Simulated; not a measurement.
Property card for MgSe

MgSe (rock salt, Fm-3m), a = 5.4722 Å, b = 5.4722 Å, c = 5.4722 Å, α = 90.00°, β = 90.00°, γ = 90.00°; the cell used has 2 atoms.

Space group Fm-3m (No. 225), rock salt; conventional cell a = b = c = 5.4722 Å, α = β = γ = 90.00°.

Method: the unnamed program at the r²SCAN level (PAW). Structure relaxed to zero pressure with the same functional. Other levels are named where they apply.

Cell and energy:

```
Property                                                       Value
-----------------------------------------------------  -------------
Volume per atom                                             20.48 Å³
Density                                                   4.19 g/cm³
Formation energy from the elements (no fitted shifts)  -1.46 eV/atom
```

Electronic structure:

```
Property                                                                                                                  Result
---------------------------------------------------------------------  ---------------------------------------------------------
Band gap                                                                                                      2.48 eV (indirect)
Valence-band maximum                                                                                                        at Γ
Conduction-band minimum                                                                              at X (3 equivalent valleys)
Smallest direct gap on the standard path                                                                                 3.44 eV
Electron effective mass                                                                   0.25, 0.25, 0.48 mₑ (principal values)
Electron effective mass with spin–orbit coupling                                          0.25, 0.25, 0.48 mₑ (principal values)
Hole effective mass, band 1 of 3 at the edge                              0.79 along [100], 12 along [110], 2.1 along [111] (mₑ)
Hole effective mass, band 2 of 3 at the edge                            0.79 along [100], 0.79 along [110], 2.1 along [111] (mₑ)
Hole effective mass, band 3 of 3 at the edge                           0.20 along [100], 0.16 along [110], 0.15 along [111] (mₑ)
Hole effective mass with spin–orbit coupling, band 1 of 2 at the edge    0.77 along [100], 1.5 along [110], 2.1 along [111] (mₑ)
Hole effective mass with spin–orbit coupling, band 2 of 2 at the edge  0.25 along [100], 0.22 along [110], 0.21 along [111] (mₑ)
HSE06 gap on the r²SCAN cell                                                                                             2.66 eV
Gap with spin–orbit coupling                                                                                             2.34 eV
```

Mechanics:

```
Item                                                                           Value
--------------------------------------------  --------------------------------------
Bulk modulus (Birch–Murnaghan fit)                                          66.2 GPa
Pressure derivative B′                                                           4.1
Elastic constants (relaxed ions, GPa)              C11 = 125, C12 = 37.0, C44 = 48.5
Mechanical stability                          stable (all eigenvalues of C positive)
Hill bulk and shear moduli                                         66.2 and 46.6 GPa
Young's modulus                                                              113 GPa
Poisson's ratio                                                                 0.22
Debye temperature from the elastic constants                                   401 K
```

Dielectric response:

```
Property                                                                Result
--------------------------------------------------------  --------------------
Electronic dielectric constant ε∞ (DFPT)                                  5.76
Static dielectric constant ε0 (ions relaxed, cell fixed)                  17.1
Born charges (a third of the trace)                       Se -2.42, Mg +2.42 e
```

Phonons:

```
Quantity                                                                   Value
--------------------------------------------------  ----------------------------
Highest zone-centre frequency (without LO–TO term)                      183 cm⁻¹
Zone-centre stability                                     no imaginary mode at Γ
Dynamical stability on the path                     stable (no imaginary branch)
Zero-point energy                                                  31.0 meV/atom
Vibrational entropy at 300 K                             33.0 J/(K·mol of atoms)
```

Charges:

```
Quantity                     Result
-------------  --------------------
Bader charges  Se -1.69, Mg +1.69 e
```

Measured values beside these (the calculation is for a static lattice, so differences also hold thermal and zero-point effects unless the basis says static lattice):

```tsv
quantity	measured	r²SCAN	basis and source
a (Å)	5.460	5.472	room temperature; as given in M J Lucero, T M Henderson, G E Scuseria, Journal of Physics Condensed Matter (2012), arXiv:1111.4515
ΔH_f (eV/atom)	-1.52	-1.46	room temperature; 298 K; as given in Yubo Zhang, Daniil A. Kitchaev, Julia Yang et al., npj Computational Materials (2018), doi:10.1038/s41524-018-0065-z
```

The cell was relaxed with r²SCAN under the symmetry of its start. The references are the lowest solids computed at this level, not always the standard phases. Scalar-relativistic: spin–orbit coupling is off unless named, which matters more the heavier the elements.

Potentials: the later of the program's two PAW sets.
